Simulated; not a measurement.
Problem. C (diamond, space group No. 227) is relaxed with PBE in a plane-wave PAW code. What lattice parameters of the conventional cell result?

Solution. a = 3.572 Å.

Problem. Is it a metal or does it have a gap at this level?

Solution. A gap of 4.13 eV, indirect.

Measured, for comparison: gap (eV) 5.48 [0 K or low temperature; as given in arXiv:1206.3780] against 4.13; a (Å) 3.553 [static lattice; 0 K; as given in Daniel Mejia-Rodriguez, S. B. Trickey, Physical review. B. (2018), arXiv:1807.09216] against 3.572. The calculation is for a static lattice.

Space group Fd-3m (diamond). Symmetry was held in the PBE relaxation.

Potentials: the later of the program's two PAW sets.
